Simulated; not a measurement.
# BNH (quartet): correlated methods under varied settings at scale of all distances = 1.100

What do other methods and options give for BNH (quartet) at this geometry, and how long do they take?

The runs use an electronic-structure code, Gaussian basis; the settings change from run to run.

16 further runs of the same task are left out: 8 that didn't finish, 8 set aside as unsound or not needed. Runs told in other sessions of the task aren't counted.

## 1. The system

The geometry derives from a PBE0/def2-TZVP stationary point (not a proven minimum). All distances are scaled together.

3 atoms, charge 0, spin multiplicity 4.

Atoms are counted from 1 here; the program's logs count them from 0.

Bond lengths: B1–N2 1.653 Å, B1–H3 1.326 Å. Angles: N2–B1–H3 117.0°.

## 2. NEVPT4(SD)(3,4)/6-31G

Contents of in.yaml:

```yaml
crystal:
  periodic: [false, false, false]
  atoms:
    - {symbol: B, position_ang: [0.000000, -0.203750, 0.850267]}
    - {symbol: N, position_ang: [0.000000, 0.096169, -0.775521]}
    - {symbol: H, position_ang: [0.000000, 0.848988, 1.657096]}
basis:
  gaussian: {orbitals: 6-31G}
magnetization: {spin_polarized: false, initial_magnetization: 3}
correlation: {method: fic_nevpt4_sd, electrons: all, active_space: {window: {electrons: 3, orbitals: 4}}}
accuracy: high
```

Started as:

```sh
dft run in.yaml --threads 1 --pin off --events-out ev --progress --plain --max-ram 2393MiB
```

Log:

```text
Functional definition: HF
  name "HF"
  cite "Fock, Z. Phys. 61, 126 (1930) doi:10.1007/BF01340294"
  parent pbe
  exchange = exact_x
  correlation = 0
482 factors; integrals over basis functions are off by at most 4.3e-9 eV
mean field evaluation 1: about -2162.7113 eV, gradient 1.0e1 eV
mean field evaluation 2: about -2162.7115 eV, gradient 1.0e1 eV
mean field evaluation 4: about -2164.0281 eV, gradient 1.0e0 eV
mean field evaluation 8: about -2164.0601 eV, gradient 1.8e-2 eV
mean field evaluation 16: about -2160.3735 eV, gradient 1.5e1 eV
mean field evaluation 32: about -2162.1227 eV, gradient 6.2e-2 eV
mean field -2164.06014555 eV, -79.5277434964 hartree, gradient 2.4e-8 eV, S^2 3.750000; 3 other end points of the search recorded, 0 dependent functions left out
reference -2164.06014555 eV, -79.5277434964 hartree; 8, 5 occupied and 12, 15 virtual orbitals, 482 factors
state -2164.06014555 eV, -79.5277434964 hartree
state -2164.06014555 eV, -79.5277434964 hartree; corrected -2167.22291037 eV, -79.6439729597 hartree
WARN: 1 active orbitals are nearly empty or full. The corrections depend on them more than the energy does, and are more stable in an active space without them
Total energy: -2167.22291037 eV, -79.6439729597 hartree
```

Wall time 0.57 s (1 thread of INTEL XEON PLATINUM 8581C at 2.10GHz, shared host).

From the report: 2 determinants; active occupations 1.00, 1.00, 1.00, 0.00. The report marks this result as in doubt.

## 3. MRCISD+Q(relaxed)(13,8)/6-31G

in.yaml, as its differences from that of step 2:

```diff
@@ -9,3 +9,3 @@
 magnetization: {spin_polarized: false, initial_magnetization: 3}
-correlation: {method: fic_nevpt4_sd, electrons: all, active_space: {window: {electrons: 3, orbitals: 4}}}
-accuracy: high
+hamiltonian: {pseudopotentials: {relativity: scalar}}
+correlation: {method: fic_mrcisd_q_relaxed, electrons: all, active_space: {window: {electrons: 13, orbitals: 8}, states: [{multiplicity: 4, weights: [1, 1, 1, 0.5]}]}}
```

The command is unchanged.

Log, shortened:

```text
Functional definition: HF
  name "HF"
  cite "Fock, Z. Phys. 61, 126 (1930) doi:10.1007/BF01340294"
  parent pbe
[...]
462 factors; integrals over basis functions are off by at most 9.1e-8 eV
[...]
mean field -2164.98810618 eV, -79.5618454206 hartree, gradient 2.9e-6 eV, S^2 3.750000; 3 other end points of the search recorded, 0 dependent functions left out
reference -2164.98810618 eV, -79.5618454206 hartree; 8, 5 occupied and 12, 15 virtual orbitals, 462 factors
state -2164.91972070 eV, -79.5593323004 hartree
state -2162.91246947 eV, -79.4855671784 hartree
state -2162.45984684 eV, -79.4689336033 hartree
state -2157.94563979 eV, -79.3030395541 hartree
contracted CI cycle   1: correlation -0.00000000 eV, -0.0000000000 hartree, residual 1.44e1 eV
contracted CI cycle   2: correlation -2.99700186 eV, -0.1101377869 hartree, residual 2.73e0 eV
[...]
contracted CI cycle  40: correlation -4.32898127 eV, -0.1590871273 hartree, residual 1.49e-3 eV
contracted CI cycle  41: correlation -4.32898127 eV, -0.1590871273 hartree, residual 1.72e-3 eV
contracted CI cycle  42: correlation -4.32898131 eV, -0.1590871288 hartree, residual 3.70e-3 eV
contracted CI cycle  43: correlation -4.32898125 eV, -0.1590871267 hartree, residual 2.33e-3 eV
contracted CI cycle  44: correlation -4.32898131 eV, -0.1590871287 hartree, residual 7.66e-4 eV
contracted CI cycle  45: correlation -4.32898132 eV, -0.1590871292 hartree, residual 5.07e-4 eV
contracted CI cycle  46: correlation -4.32898132 eV, -0.1590871291 hartree, residual 1.07e-3 eV
contracted CI cycle  47: correlation -4.32898132 eV, -0.1590871292 hartree, residual 1.03e-3 eV
contracted CI cycle  48: correlation -4.32898132 eV, -0.1590871293 hartree, residual 5.29e-4 eV
state -2157.94563979 eV, -79.3030395541 hartree; corrected -2162.91457110 eV, -79.4856444118 hartree
Total energy: -2166.48777809 eV, -79.6169573468 hartree
Relativity: scalar
```

Wall time 6 s (1 thread of INTEL XEON PLATINUM 8581C at 2.10GHz, shared host).

From the report: 21 determinants; active occupations (of the averaged states) 2.00, 2.00, 2.00, 1.96, 1.33, 1.30, 1.29, 1.13.

## 4. CCSD(T)/def2-mTZVP

Contents of in.yaml:

```yaml
crystal:
  periodic: [false, false, false]
  atoms:
    - {symbol: B, position_ang: [0.000000, -0.203750, 0.850267]}
    - {symbol: N, position_ang: [0.000000, 0.096169, -0.775521]}
    - {symbol: H, position_ang: [0.000000, 0.848988, 1.657096]}
basis:
  gaussian: {orbitals: def2-mTZVP}
magnetization: {spin_polarized: true, initial_magnetization: 3}
hamiltonian: {xc: {name: r2SCAN}, pseudopotentials: {relativity: scalar}}
correlation: {method: ccsd_t, electrons: outside_noble_gas}
scf: {omitted_lower_state_checks: [cluster_reference]}
output: {forces: true}
```

Same command.

Log, shortened:

```text
Functional definition: r2SCAN
  name "r2SCAN"
  cite "Furness, Kaplan, Ning, Perdew & Sun, J. Phys. Chem. Lett. 11, 8208 (2020) doi:10.1021/acs.jpclett.0c02405"
  cite "Furness, Kaplan, Ning, Perdew & Sun, J. Phys. Chem. Lett. 11, 9248 (2020) doi:10.1021/acs.jpclett.0c03077"
  parent r2scan
[...]
365 factors; integrals over basis functions are off by at most 1.2e-3 eV
[...]
mean field -2176.30092642 eV, -79.9775838963 hartree, gradient 3.5e-6 eV, S^2 3.757748; 2 other end points of the search recorded, 0 dependent functions left out
2 core orbitals not correlated: weight in the atoms' cores, before any rotation towards them, 1.000 or more for the frozen orbitals, at most 0.000 for the correlated occupied ones
reference -2166.08894966 eV, -79.6023006723 hartree; 6, 3 occupied and 33, 36 virtual orbitals, 365 factors
second order -4.53749363 eV of doubles, -0.20756391 eV of singles
cycle   1  -5.07355477 eV  change   -3.3e-1 eV  update   6.0e-2
[...]
cycle  16  -5.31003087 eV  change   -9.8e-8 eV  update   6.0e-7
perturbative correction -0.16712895 eV, -0.0061418758 hartree
[...]
Total energy: -2171.56610949 eV, -79.8035825832 hartree
Relativity: scalar
Atom 0 at     0.000000    -0.203750     0.850267 Å, force    -0.000000     2.060240    -0.985259 eV/Å
Atom 1 at     0.000000     0.096169    -0.775521 Å, force    -0.000000    -0.406213     2.273219 eV/Å
Atom 2 at     0.000000     0.848988     1.657096 Å, force     0.000000    -1.654027    -1.287960 eV/Å
Dipole moment:     0.000000    -0.007707     0.233443 e Å
Checks for a lower state left out: cluster_reference
```

Run time: 3 s. Hardware: 1 thread of INTEL XEON PLATINUM 8581C at 2.10GHz, shared host.

From the report: ⟨S²⟩ of the determinant 3.758 (pure quartet: 3.75); correlation -5.4772 eV; T1 0.014; largest double amplitude 0.03. The orbitals are Kohn-Sham ones, so correlation energy and T1 don't compare with those on Hartree-Fock orbitals.

## 5. FCI/STO-3G

Contents of in.yaml:

```yaml
crystal:
  periodic: [false, false, false]
  atoms:
    - {symbol: B, position_ang: [0.000000, -0.203750, 0.850267]}
    - {symbol: N, position_ang: [0.000000, 0.096169, -0.775521]}
    - {symbol: H, position_ang: [0.000000, 0.848988, 1.657096]}
basis:
  gaussian: {orbitals: STO-3G}
magnetization: {spin_polarized: false, initial_magnetization: 3}
correlation: {method: fci, electrons: valence}
accuracy: high
scf: {lower_state_search: light}
```

Same command.

Log:

```text
Functional definition: HF
  name "HF"
  cite "Fock, Z. Phys. 61, 126 (1930) doi:10.1007/BF01340294"
  parent pbe
  exchange = exact_x
  correlation = 0
168 factors; integrals over basis functions are off by at most 3.1e-8 eV
mean field evaluation 1: about -2135.7291 eV, gradient 9.4e0 eV
mean field evaluation 2: about -2135.7587 eV, gradient 9.4e0 eV
mean field evaluation 4: about -2137.0380 eV, gradient 8.4e-1 eV
mean field evaluation 8: about -2137.0473 eV, gradient 5.8e-2 eV
mean field -2137.04744419 eV, -78.5350450312 hartree, gradient 8.8e-9 eV, S^2 3.750000; 0 other end points of the search recorded, 0 dependent functions left out
mean field evaluation 16: about -2135.5978 eV, gradient 9.1e0 eV
2 core orbitals not correlated: weight in the atoms' cores, before any rotation towards them, 1.000 or more for the frozen orbitals, at most 0.000 for the correlated occupied ones
reference -2137.04744419 eV, -78.5350450312 hartree; 6, 3 occupied and 3, 6 virtual orbitals, 168 factors
state -2138.81112664 eV, -78.5998591657 hartree
Total energy: -2138.81112664 eV, -78.5998591657 hartree
```

Wall time 0.21 s (1 thread of INTEL XEON PLATINUM 8581C at 2.10GHz, shared host).

From the report: 3,528 determinants, symmetry A''.

## 6. MP2 on ROHF/def2-SVPD

in.yaml, as its differences from that of step 5:

```diff
@@ -7,6 +7,4 @@
 basis:
-  gaussian: {orbitals: STO-3G}
+  gaussian: {orbitals: def2-SVPD}
 magnetization: {spin_polarized: false, initial_magnetization: 3}
-correlation: {method: fci, electrons: valence}
-accuracy: high
-scf: {lower_state_search: light}
+correlation: {method: mp2, electrons: all}
```

The command is unchanged.

Log:

```text
Functional definition: HF
  name "HF"
  cite "Fock, Z. Phys. 61, 126 (1930) doi:10.1007/BF01340294"
  parent pbe
  exchange = exact_x
  correlation = 0
475 factors; integrals over basis functions are off by at most 1.0e-3 eV
mean field evaluation 1: about -2161.4205 eV, gradient 1.1e1 eV
mean field evaluation 2: about -2161.4216 eV, gradient 1.1e1 eV
mean field evaluation 4: about -2162.9177 eV, gradient 1.6e0 eV
mean field evaluation 8: about -2162.9703 eV, gradient 2.1e-1 eV
mean field evaluation 16: about -2162.9727 eV, gradient 1.9e-6 eV
mean field -2162.97266087 eV, -79.4877791716 hartree, gradient 1.9e-6 eV, S^2 3.750000; 0 other end points of the search recorded, 0 dependent functions left out
reference -2162.97266087 eV, -79.4877791716 hartree; 8, 5 occupied and 40, 43 virtual orbitals, 475 factors
second order -4.52388650 eV of doubles, -0.12219249 eV of singles
Total energy: -2167.61873986 eV, -79.6585194253 hartree
```

It took 0.27 s on 1 thread of INTEL XEON PLATINUM 8581C at 2.10GHz, shared host.

## 7. CCSDT(Q) on UHF/6-31G

Contents of in.yaml:

```yaml
crystal:
  periodic: [false, false, false]
  atoms:
    - {symbol: B, position_ang: [0.000000, -0.203750, 0.850267]}
    - {symbol: N, position_ang: [0.000000, 0.096169, -0.775521]}
    - {symbol: H, position_ang: [0.000000, 0.848988, 1.657096]}
basis:
  gaussian: {orbitals: 6-31G}
magnetization: {spin_polarized: true, initial_magnetization: 3}
hamiltonian: {pseudopotentials: {relativity: scalar}}
correlation: {method: ccsdt_q, electrons: all}
output: {forces: true}
```

Launched as before.

Log, shortened:

```text
Functional definition: HF
  name "HF"
  cite "Fock, Z. Phys. 61, 126 (1930) doi:10.1007/BF01340294"
  parent pbe
[...]
462 factors; integrals over basis functions are off by at most 9.1e-8 eV
[...]
mean field -2165.10009221 eV, -79.5659608313 hartree, gradient 2.2e-6 eV, S^2 3.764016; 3 other end points of the search recorded, 0 dependent functions left out
determinant -2165.10009221 eV, -79.5659608313 hartree, with singles and doubles -2168.21833468 eV, -79.6805541284 hartree
determinant -2163.16181220 eV, -79.4947303547 hartree, with singles and doubles -2166.66694572 eV, -79.6235416357 hartree
determinant -2162.93112986 eV, -79.4862529349 hartree, with singles and doubles -2166.32429811 eV, -79.6109495683 hartree
determinant -2162.62268430 eV, -79.4749177697 hartree, with singles and doubles -2165.93038452 eV, -79.5964735108 hartree
reference -2165.10009221 eV, -79.5659608313 hartree; 8, 5 occupied and 12, 15 virtual orbitals, 462 factors
second order -2.45874429 eV of doubles, -0.00000000 eV of singles
cycle   1  -2.85515233 eV  change   -4.0e-1 eV  update   6.6e-2
[...]
cycle  21  -3.20812437 eV  change   -5.6e-7 eV  update   8.1e-7
perturbative correction -0.00463230 eV, -0.0001702341 hartree
[...]
Total energy: -2168.31284889 eV, -79.6840274616 hartree
Relativity: scalar
Atom 0 at     0.000000    -0.203750     0.850267 Å, force     0.000000     1.621099    -0.176140 eV/Å
Atom 1 at     0.000000     0.096169    -0.775521 Å, force    -0.000000    -0.213839     1.292730 eV/Å
Atom 2 at     0.000000     0.848988     1.657096 Å, force     0.000000    -1.407261    -1.116590 eV/Å
Dipole moment:    -0.000000    -0.053114     0.251884 e Å
```

It took 22 s on 1 thread of INTEL XEON PLATINUM 8581C at 2.10GHz, shared host; peak memory 0.4 GiB.

From the report: ⟨S²⟩ of the determinant 3.764 (pure quartet: 3.75); correlation -3.2128 eV; T1 0.019; largest double amplitude 0.04.

## 8. BCCD on ROHF/6-31G

Contents of in.yaml:

```yaml
crystal:
  periodic: [false, false, false]
  atoms:
    - {symbol: B, position_ang: [0.000000, -0.203750, 0.850267]}
    - {symbol: N, position_ang: [0.000000, 0.096169, -0.775521]}
    - {symbol: H, position_ang: [0.000000, 0.848988, 1.657096]}
basis:
  gaussian: {orbitals: 6-31G, fitting: {mean_field: def2-universal-jkfit}}
magnetization: {spin_polarized: false, initial_magnetization: 3}
correlation: {method: bccd, electrons: all}
scf: {omitted_lower_state_checks: [cluster_reference]}
```

Same command.

Log, shortened:

```text
Functional definition: HF
  name "HF"
  cite "Fock, Z. Phys. 61, 126 (1930) doi:10.1007/BF01340294"
  parent pbe
[...]
170 factors; integrals over basis functions are off by at most 8.3e-2 eV
[...]
mean field -2164.05961215 eV, -79.5277238944 hartree, gradient 9.1e-6 eV, S^2 3.750000; 3 other end points of the search recorded, 0 dependent functions left out
reference -2164.05961215 eV, -79.5277238944 hartree; 8, 5 occupied and 12, 15 virtual orbitals, 170 factors
second order -2.50102693 eV of doubles, -0.05650266 eV of singles
cycle   1  -2.98965202 eV  change   -4.3e-1 eV  update   6.3e-2
[...]
cycle  14  -3.21552347 eV  change    1.0e-5 eV  update   5.1e-6
Total energy: -2167.27513563 eV, -79.6458922024 hartree
Checks for a lower state left out: cluster_reference
```

It took 0.3 s on 1 thread of INTEL XEON PLATINUM 8581C at 2.10GHz, shared host.

From the report: correlation -3.2155 eV; largest double amplitude 0.04.

## 9. CISDT/6-31G

Contents of in.yaml:

```yaml
crystal:
  periodic: [false, false, false]
  atoms:
    - {symbol: B, position_ang: [0.000000, -0.203750, 0.850267]}
    - {symbol: N, position_ang: [0.000000, 0.096169, -0.775521]}
    - {symbol: H, position_ang: [0.000000, 0.848988, 1.657096]}
basis:
  gaussian: {orbitals: 6-31G}
magnetization: {spin_polarized: false, initial_magnetization: 3}
correlation: {active_space: {ras: {orbitals: [3, 3, 12], electrons: 9, max_holes: 3, max_particles: 3}, fixed_orbitals: true}}
output: {forces: true}
```

Launched as before.

Log, shortened:

```text
Functional definition: HF
  name "HF"
  cite "Fock, Z. Phys. 61, 126 (1930) doi:10.1007/BF01340294"
  parent pbe
[...]
290 factors; integrals over basis functions are off by at most 3.2e-4 eV
[...]
mean field -2164.06009549 eV, -79.5277416568 hartree, gradient 2.9e-6 eV, S^2 3.750000; 3 other end points of the search recorded, 0 dependent functions left out
reference -2164.06009549 eV, -79.5277416568 hartree; 8, 5 occupied and 12, 15 virtual orbitals, 290 factors
state -2167.21646873 eV, -79.6437362337 hartree
[...]
Total energy: -2167.21646873 eV, -79.6437362337 hartree
Atom 0 at     0.000000    -0.203750     0.850267 Å, force     0.000000     1.688770    -0.212807 eV/Å
Atom 1 at     0.000000     0.096169    -0.775521 Å, force    -0.000000    -0.226453     1.375767 eV/Å
Atom 2 at     0.000000     0.848988     1.657096 Å, force    -0.000000    -1.462317    -1.162959 eV/Å
Dipole moment:     0.000000    -0.055480     0.259251 e Å
```

It took 4.5 s on 1 thread of INTEL XEON PLATINUM 8581C at 2.10GHz, shared host.

From the report: 123,242 determinants.

## 10. CCSDT(Q)/B on ROHF/6-31G

Contents of in.yaml:

```yaml
crystal:
  periodic: [false, false, false]
  atoms:
    - {symbol: B, position_ang: [0.000000, -0.203750, 0.850267]}
    - {symbol: N, position_ang: [0.000000, 0.096169, -0.775521]}
    - {symbol: H, position_ang: [0.000000, 0.848988, 1.657096]}
basis:
  gaussian: {orbitals: 6-31G, fitting: {mean_field: def2-universal-jkfit}}
magnetization: {spin_polarized: false, initial_magnetization: 3}
correlation: {method: ccsdt_q_b, electrons: all}
scf: {lower_state_search: off}
output: {forces: true}
```

Launched as before.

Log, shortened:

```text
Functional definition: HF
  name "HF"
  cite "Fock, Z. Phys. 61, 126 (1930) doi:10.1007/BF01340294"
  parent pbe
[...]
170 factors; integrals over basis functions are off by at most 8.3e-2 eV
[...]
mean field -2164.05961221 eV, -79.5277238964 hartree, gradient 9.1e-6 eV, S^2 3.750000; 0 other end points of the search recorded, 0 dependent functions left out
reference -2164.05961221 eV, -79.5277238964 hartree; 8, 5 occupied and 12, 15 virtual orbitals, 170 factors
second order -2.50102694 eV of doubles, -0.05650266 eV of singles
cycle   1  -2.97025758 eV  change   -4.1e-1 eV  update   6.6e-2
[...]
cycle  21  -3.31961585 eV  change   -3.4e-7 eV  update   7.9e-7
perturbative correction -0.00400766 eV, -0.0001472787 hartree
[...]
Total energy: -2167.38323572 eV, -79.6498648076 hartree
Atom 0 at     0.000000    -0.203750     0.850267 Å, force     0.000000     1.621811    -0.179767 eV/Å
Atom 1 at     0.000000     0.096169    -0.775521 Å, force    -0.000000    -0.214898     1.295139 eV/Å
Atom 2 at     0.000000     0.848988     1.657096 Å, force    -0.000000    -1.406913    -1.115373 eV/Å
Dipole moment:     0.000000    -0.053514     0.252845 e Å
Checks for a lower state left out: starts, cluster_reference, orbital_swaps, neighbouring_geometries, increment
```

Wall time 26 s (1 thread of INTEL XEON PLATINUM 8581C at 2.10GHz, shared host); peak memory 0.46 GiB.

From the report: correlation -3.3236 eV; T1 0.022; largest double amplitude 0.04.

## 11. All runs side by side

Where basis and cores are those of an earlier FCI/6-31G run (-2167.3283 eV), and the records show the same count of frozen orbitals and kind of state, the miss against it is given; a blank cell means that this couldn't be shown. † marks a result that the program doubts.

| level | correlated | functions | energy (eV) | from FCI (meV) | time |
| --- | --- | --- | --- | --- | --- |
| NEVPT4(SD)(3,4)/6-31G † | all | 20 | -2167.2229 |  | 0.57 s |
| MRCISD+Q(relaxed)(13,8)/6-31G (mean of several states, relativity set) | all | 20 | -2166.4878 |  | 6 s |
| CCSD(T)/def2-mTZVP (on r2SCAN orbitals, relativity set) | outside noble gas | 41 | -2171.5661 |  | 3 s |
| FCI/STO-3G | valence | 11 | -2138.8111 |  | 0.21 s |
| MP2 on ROHF/def2-SVPD | all | 48 | -2167.6187 |  | 0.27 s |
| CCSDT(Q) on UHF/6-31G (relativity set) | all | 20 | -2168.3128 |  | 22 s |
| BCCD on ROHF/6-31G | all | 20 | -2167.2751 |  | 0.3 s |
| CISDT/6-31G | outside noble gas | 20 | -2167.2165 | 111.8 | 4.5 s |
| CCSDT(Q)/B on ROHF/6-31G | all | 20 | -2167.3832 |  | 26 s |

## 12. Summary of results

| quantity | value |
| --- | --- |
| runs | 9 |
| quickest | FCI/STO-3G, 0.21 s |
| slowest | CCSDT(Q)/B on ROHF/6-31G, 26 s |

In words: Total energies in different bases, with other cores or another treatment of relativity can't be set against each other. CCSDT(Q)/B on ROHF/6-31G took 121 times as long as FCI/STO-3G; the jobs differ in more than the method.

Hardware used for the timed runs behind this: one thread of Intel Xeon Platinum 8581C. The machines were shared with other jobs. The program was a development build.
